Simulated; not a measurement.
**P2+ (doublet): PBE, BLYP, r2SCAN, B97M-V, PBE0, B3LYP, wB97M-V, B2PLYP over vertical gaps between states, def2-QZVPP**

Aim: run P2+ (doublet) with these functionals over vertical gaps between states, and hold them against the top wave-function level at the same points.

Computed with an electronic-structure code, Gaussian basis. Level: def2-QZVPP, all electrons in the functionals, frozen cores in the correlation of double hybrids and RPA.

Plan: PBE, BLYP, r2SCAN, B97M-V, PBE0, B3LYP, wB97M-V, B2PLYP, at charge 1, doublet; charge 1, quartet.

### 1 The geometry

The geometry is a PBE0/def2-TZVP stationary point (not a proven minimum).

2 atoms, charge 1, spin multiplicity 2.

Atoms are counted from 1 here; the program's logs count them from 0.

Bond lengths: P1–P2 1.966 Å.

No dispersion term is added; B97M-V, wB97M-V hold VV10 nonlocal correlation. B3LYP takes the VWN-RPA correlation.

The geometry shown and the zero of energy belong to the point charge 1, doublet. The yardstick, UCCSD(T), and other wave-function levels (R restricted, U unrestricted, valence and pair active spaces) come from earlier runs.

### 2 PBE, charge 1, doublet

Input file in.yaml:

```yaml
crystal:
  periodic: [false, false, false]
  atoms:
    - {symbol: P, position_ang: [0.000000, 0.000000, 0.000000]}
    - {symbol: P, position_ang: [0.000000, 0.000000, 1.965600]}
basis:
  gaussian: {orbitals: "def2-QZVPP.json"}
total_charge: 1
magnetization: {spin_polarized: true, initial_magnetization: 1}
hamiltonian: {xc: {name: PBE}}
output: {orbitals: {seedname: orbitals}}
```

On the command line:

```
> dft run in.yaml --threads 1 --pin off --events-out ev --progress --plain --max-ram 2393MiB
```

Output:

```text
Functional definition: PBE
  name "PBE"
  cite "Perdew, Burke & Ernzerhof, Phys. Rev. Lett. 77, 3865 (1996) doi:10.1103/PhysRevLett.77.3865"
  parent pbe
  parameter kappa = 0.804
  parameter beta = 0.06672455060314922
  exchange = pbe_x(kappa = kappa, mu = beta*pi^2/3)
  correlation = pbe_c(beta = beta)
684 factors; their error is unknown
mean field evaluation 1: about -18555.1826 eV, gradient 2.7e1 eV
mean field evaluation 2: about -18553.5146 eV, gradient 3.5e1 eV
mean field evaluation 4: about -18559.3476 eV, gradient 6.3e-1 eV
mean field evaluation 8: about -18559.3461 eV, gradient 6.7e-3 eV
mean field evaluation 16: about -18559.3461 eV, gradient 3.2e-5 eV
mean field evaluation 32: about -18559.3460 eV, gradient 1.1e-1 eV
mean field -18559.34612933 eV, -682.0433902762 hartree, gradient 7.8e-7 eV, S^2 0.753665; 6 other end points of the search recorded, 0 dependent functions left out
reference -18559.34616210 eV, -682.0433914806 hartree; 15, 14 occupied and 125, 126 virtual orbitals, 684 factors
Total energy: -18559.34616210 eV, -682.0433914806 hartree
```

Run time: 8 s. Hardware: 1 thread of Arm Neoverse V2, shared host.

From the report: ⟨S²⟩ of the determinant 0.754 (pure doublet: 0.75).

### 3 PBE, charge 1, quartet

in.yaml, as its differences from that of step 2:

```diff
@@ -8,3 +8,3 @@
 total_charge: 1
-magnetization: {spin_polarized: true, initial_magnetization: 1}
+magnetization: {spin_polarized: true, initial_magnetization: 3}
 hamiltonian: {xc: {name: PBE}}
```

Same command.

Output (excerpt; [...] marks lines left out):

```text
Functional definition: PBE
  name "PBE"
  cite "Perdew, Burke & Ernzerhof, Phys. Rev. Lett. 77, 3865 (1996) doi:10.1103/PhysRevLett.77.3865"
  parent pbe
[...]
684 factors; their error is unknown
[...]
mean field -18556.80373437 eV, -681.9499589848 hartree, gradient 3.8e-6 eV, S^2 3.762516; 17 other end points of the search recorded, 0 dependent functions left out
reference -18556.80377121 eV, -681.9499603386 hartree; 16, 13 occupied and 124, 127 virtual orbitals, 684 factors
Total energy: -18556.80377121 eV, -681.9499603386 hartree
```

Run time: 20 s. Hardware: 1 thread of Arm Neoverse V2, shared host; peak memory 0.26 GiB.

From the report: ⟨S²⟩ of the determinant 3.763 (pure quartet: 3.75).

From charge 1, doublet: +58.6 kcal/mol.

### 4 BLYP, charge 1, doublet

in.yaml, as its differences from that of step 3:

```diff
@@ -8,4 +8,3 @@
 total_charge: 1
-magnetization: {spin_polarized: true, initial_magnetization: 3}
-hamiltonian: {xc: {name: PBE}}
-output: {orbitals: {seedname: orbitals}}
+magnetization: {spin_polarized: true, initial_magnetization: 1}
+hamiltonian: {xc: {name: BLYP}}
```

Launched as before.

Output:

```text
Functional definition: BLYP
  name "BLYP"
  cite "Becke, Phys. Rev. A 38, 3098 (1988) doi:10.1103/PhysRevA.38.3098"
  cite "Lee, Yang & Parr, Phys. Rev. B 37, 785 (1988) doi:10.1103/PhysRevB.37.785"
  parameter beta = 0.0042
  parameter a = 0.04918
  parameter b = 0.132
  parameter c = 0.2533
  parameter d = 0.349
  exchange = b88_x(beta = beta)
  correlation = lyp_c(a = a, b = b, c = c, d = d)
684 factors; their error is unknown
mean field evaluation 1: about -18565.8630 eV, gradient 2.2e1 eV
mean field evaluation 2: about -18565.9323 eV, gradient 2.3e1 eV
mean field evaluation 4: about -18568.3857 eV, gradient 4.5e-1 eV
mean field evaluation 8: about -18568.3809 eV, gradient 2.5e-3 eV
mean field evaluation 16: about -18568.3809 eV, gradient 1.9e-5 eV
mean field evaluation 32: about -18568.0171 eV, gradient 2.9e-6 eV
mean field -18568.38091015 eV, -682.3754123475 hartree, gradient 5.6e-7 eV, S^2 0.752663; 6 other end points of the search recorded, 0 dependent functions left out
reference -18568.38116140 eV, -682.3754215807 hartree; 15, 14 occupied and 125, 126 virtual orbitals, 684 factors
Total energy: -18568.38116140 eV, -682.3754215807 hartree
```

Run time: 8.5 s. Hardware: 1 thread of Arm Neoverse V2, shared host.

From the report: ⟨S²⟩ of the determinant 0.753 (pure doublet: 0.75).

### 5 BLYP, charge 1, quartet

in.yaml, as its differences from that of step 4:

```diff
@@ -8,3 +8,3 @@
 total_charge: 1
-magnetization: {spin_polarized: true, initial_magnetization: 1}
+magnetization: {spin_polarized: true, initial_magnetization: 3}
 hamiltonian: {xc: {name: BLYP}}
```

The command is unchanged.

Output (excerpt; [...] marks lines left out):

```text
Functional definition: BLYP
  name "BLYP"
  cite "Becke, Phys. Rev. A 38, 3098 (1988) doi:10.1103/PhysRevA.38.3098"
  cite "Lee, Yang & Parr, Phys. Rev. B 37, 785 (1988) doi:10.1103/PhysRevB.37.785"
[...]
684 factors; their error is unknown
[...]
mean field -18565.72461535 eV, -682.2777953139 hartree, gradient 2.1e-6 eV, S^2 3.758766; 14 other end points of the search recorded, 0 dependent functions left out
reference -18565.72487202 eV, -682.2778047463 hartree; 16, 13 occupied and 124, 127 virtual orbitals, 684 factors
Total energy: -18565.72487202 eV, -682.2778047463 hartree
```

Wall time 17 s (1 thread of Arm Neoverse V2, shared host); peak memory 0.26 GiB.

From the report: ⟨S²⟩ of the determinant 3.759 (pure quartet: 3.75).

From charge 1, doublet: +61.3 kcal/mol.

### 6 r2SCAN, charge 1, doublet

in.yaml, as its differences from that of step 5:

```diff
@@ -8,3 +8,3 @@
 total_charge: 1
-magnetization: {spin_polarized: true, initial_magnetization: 3}
-hamiltonian: {xc: {name: BLYP}}
+magnetization: {spin_polarized: true, initial_magnetization: 1}
+hamiltonian: {xc: {name: r2SCAN}}
```

The command is unchanged.

Output (excerpt; [...] marks lines left out):

```text
Functional definition: r2SCAN
  name "r2SCAN"
  cite "Furness, Kaplan, Ning, Perdew & Sun, J. Phys. Chem. Lett. 11, 8208 (2020) doi:10.1021/acs.jpclett.0c02405"
  cite "Furness, Kaplan, Ning, Perdew & Sun, J. Phys. Chem. Lett. 11, 9248 (2020) doi:10.1021/acs.jpclett.0c03077"
  parent r2scan
[...]
684 factors; their error is unknown
[...]
mean field -18566.20073596 eV, -682.2952924237 hartree, gradient 2.2e-6 eV, S^2 0.757237; 7 other end points of the search recorded, 0 dependent functions left out
reference -18566.20074900 eV, -682.2952929027 hartree; 15, 14 occupied and 125, 126 virtual orbitals, 684 factors
Total energy: -18566.20074900 eV, -682.2952929027 hartree
```

It took 25 s on 1 thread of Arm Neoverse V2, shared host; peak memory 0.28 GiB.

From the report: ⟨S²⟩ of the determinant 0.757 (pure doublet: 0.75).

### 7 r2SCAN, charge 1, quartet

in.yaml, as its differences from that of step 6:

```diff
@@ -8,3 +8,3 @@
 total_charge: 1
-magnetization: {spin_polarized: true, initial_magnetization: 1}
+magnetization: {spin_polarized: true, initial_magnetization: 3}
 hamiltonian: {xc: {name: r2SCAN}}
```

Same command.

Output (excerpt; [...] marks lines left out):

```text
Functional definition: r2SCAN
  name "r2SCAN"
  cite "Furness, Kaplan, Ning, Perdew & Sun, J. Phys. Chem. Lett. 11, 8208 (2020) doi:10.1021/acs.jpclett.0c02405"
  cite "Furness, Kaplan, Ning, Perdew & Sun, J. Phys. Chem. Lett. 11, 9248 (2020) doi:10.1021/acs.jpclett.0c03077"
  parent r2scan
[...]
684 factors; their error is unknown
[...]
mean field -18563.76391697 eV, -682.2057409774 hartree, gradient 9.6e-6 eV, S^2 3.775332; 15 other end points of the search recorded, 0 dependent functions left out
reference -18563.76393064 eV, -682.2057414798 hartree; 16, 13 occupied and 124, 127 virtual orbitals, 684 factors
Total energy: -18563.76393064 eV, -682.2057414798 hartree
```

Wall time 57 s (1 thread of Arm Neoverse V2, shared host); peak memory 0.31 GiB.

From the report: ⟨S²⟩ of the determinant 3.775 (pure quartet: 3.75).

From charge 1, doublet: +56.2 kcal/mol.

### 8 B97M-V, charge 1, doublet

in.yaml, as its differences from that of step 7:

```diff
@@ -8,3 +8,3 @@
 total_charge: 1
-magnetization: {spin_polarized: true, initial_magnetization: 3}
-hamiltonian: {xc: {name: r2SCAN}}
+magnetization: {spin_polarized: true, initial_magnetization: 1}
+hamiltonian: {xc: {name: B97M-V}}
```

Same command.

Output (excerpt; [...] marks lines left out):

```text
Functional definition: B97M-V
  name "B97M-V"
  cite "Mardirossian & Head-Gordon, J. Chem. Phys. 142, 074111 (2015) doi:10.1063/1.4907719"
  cite "Becke, J. Chem. Phys. 107, 8554 (1997) doi:10.1063/1.475007"
  cite "Vydrov & Van Voorhis, J. Chem. Phys. 133, 244103 (2010) doi:10.1063/1.3521275"
  # Of w^i u^j: cxij and so on, Table III.
[...]
  gx(w, u) = cx00 + cx01*u + cx02*u^2 + (cx10 + cx11*u)*w
  gss(w, u) = css00 + css02*u^2 + css10*w + (css32*w^3 + css42*w^4)*u^2
  gos(w, u) = cos00 + cos01*u + cos03*u^3 + cos10*w + cos32*w^3*u^2
[...]
      + integral(e_c_pw_mod_opposite_spin*gos(b97_w_opposite, b97_u_opposite)) + vv10(b, c)
684 factors; their error is unknown
[...]
mean field -18562.91921263 eV, -682.1746986654 hartree, gradient 5.5e-6 eV, S^2 0.755248; 7 other end points of the search recorded, 0 dependent functions left out
reference -18562.91926075 eV, -682.1747004338 hartree; 15, 14 occupied and 125, 126 virtual orbitals, 684 factors
Total energy: -18562.91926075 eV, -682.1747004338 hartree
```

Wall time 27 s (1 thread of Arm Neoverse V2, shared host); peak memory 0.29 GiB.

From the report: ⟨S²⟩ of the determinant 0.755 (pure doublet: 0.75).

### 9 B97M-V, charge 1, quartet

in.yaml, as its differences from that of step 8:

```diff
@@ -8,3 +8,3 @@
 total_charge: 1
-magnetization: {spin_polarized: true, initial_magnetization: 1}
+magnetization: {spin_polarized: true, initial_magnetization: 3}
 hamiltonian: {xc: {name: B97M-V}}
```

The command is unchanged.

Output (excerpt; [...] marks lines left out):

```text
Functional definition: B97M-V
  name "B97M-V"
  cite "Mardirossian & Head-Gordon, J. Chem. Phys. 142, 074111 (2015) doi:10.1063/1.4907719"
  cite "Becke, J. Chem. Phys. 107, 8554 (1997) doi:10.1063/1.475007"
  cite "Vydrov & Van Voorhis, J. Chem. Phys. 133, 244103 (2010) doi:10.1063/1.3521275"
  # Of w^i u^j: cxij and so on, Table III.
[...]
  gx(w, u) = cx00 + cx01*u + cx02*u^2 + (cx10 + cx11*u)*w
  gss(w, u) = css00 + css02*u^2 + css10*w + (css32*w^3 + css42*w^4)*u^2
  gos(w, u) = cos00 + cos01*u + cos03*u^3 + cos10*w + cos32*w^3*u^2
[...]
      + integral(e_c_pw_mod_opposite_spin*gos(b97_w_opposite, b97_u_opposite)) + vv10(b, c)
684 factors; their error is unknown
[...]
mean field -18560.39972529 eV, -682.0821092135 hartree, gradient 3.4e-6 eV, S^2 3.763722; 11 other end points of the search recorded, 0 dependent functions left out
reference -18560.39977721 eV, -682.0821111217 hartree; 16, 13 occupied and 124, 127 virtual orbitals, 684 factors
Total energy: -18560.39977721 eV, -682.0821111217 hartree
```

Wall time 59 s (1 thread of Arm Neoverse V2, shared host); peak memory 0.36 GiB.

From the report: ⟨S²⟩ of the determinant 3.764 (pure quartet: 3.75).

From charge 1, doublet: +58.1 kcal/mol.

### 10 PBE0, charge 1, doublet

in.yaml, as its differences from that of step 9:

```diff
@@ -8,3 +8,4 @@
 total_charge: 1
-magnetization: {spin_polarized: true, initial_magnetization: 3}
-hamiltonian: {xc: {name: B97M-V}}
+magnetization: {spin_polarized: true, initial_magnetization: 1}
+hamiltonian: {xc: {name: PBE0}}
+output: {orbitals: {seedname: orbitals}}
```

Same command.

Output:

```text
Functional definition: PBE0
  name "PBE0"
  cite "Adamo & Barone, J. Chem. Phys. 110, 6158 (1999) doi:10.1063/1.478522"
  cite "Perdew, Burke & Ernzerhof, Phys. Rev. Lett. 77, 3865 (1996) doi:10.1103/PhysRevLett.77.3865"
  parent pbe
  parameter a = 0.25
  parameter kappa = 0.804
  parameter beta = 0.06672455060314922
  exchange = (1 - a)*pbe_x(kappa = kappa, mu = beta*pi^2/3) + a*exact_x
  correlation = pbe_c(beta = beta)
748 factors; their error is unknown
mean field evaluation 1: about -18557.6192 eV, gradient 2.2e1 eV
mean field evaluation 2: about -18558.0423 eV, gradient 2.2e1 eV
mean field evaluation 4: about -18560.0346 eV, gradient 2.6e-1 eV
mean field evaluation 8: about -18560.0665 eV, gradient 3.4e-3 eV
mean field evaluation 16: about -18560.1139 eV, gradient 6.3e-1 eV
mean field evaluation 32: about -18560.0350 eV, gradient 2.8e-2 eV
mean field -18560.58300317 eV, -682.0888445515 hartree, gradient 1.5e-5 eV, S^2 0.754363; 5 other end points of the search recorded, 0 dependent functions left out
reference -18560.58302779 eV, -682.0888454563 hartree; 15, 14 occupied and 125, 126 virtual orbitals, 748 factors
Total energy: -18560.58302779 eV, -682.0888454563 hartree
```

Run time: 15 s. Hardware: 1 thread of Arm Neoverse V2, shared host; peak memory 0.33 GiB.

From the report: ⟨S²⟩ of the determinant 0.754 (pure doublet: 0.75).

### 11 PBE0, charge 1, quartet

in.yaml, as its differences from that of step 10:

```diff
@@ -8,3 +8,3 @@
 total_charge: 1
-magnetization: {spin_polarized: true, initial_magnetization: 1}
+magnetization: {spin_polarized: true, initial_magnetization: 3}
 hamiltonian: {xc: {name: PBE0}}
```

Same command.

Output (excerpt; [...] marks lines left out):

```text
Functional definition: PBE0
  name "PBE0"
  cite "Adamo & Barone, J. Chem. Phys. 110, 6158 (1999) doi:10.1063/1.478522"
  cite "Perdew, Burke & Ernzerhof, Phys. Rev. Lett. 77, 3865 (1996) doi:10.1103/PhysRevLett.77.3865"
  parent pbe
[...]
748 factors; their error is unknown
[...]
mean field -18558.27643025 eV, -682.0040795600 hartree, gradient 1.6e-6 eV, S^2 3.764924; 8 other end points of the search recorded, 0 dependent functions left out
reference -18558.27645843 eV, -682.0040805956 hartree; 16, 13 occupied and 124, 127 virtual orbitals, 748 factors
Total energy: -18558.27645843 eV, -682.0040805956 hartree
```

Wall time 23 s (1 thread of Arm Neoverse V2, shared host); peak memory 0.35 GiB.

From the report: ⟨S²⟩ of the determinant 3.765 (pure quartet: 3.75).

From charge 1, doublet: +53.2 kcal/mol.

(Part 1 of 2 ends here.)
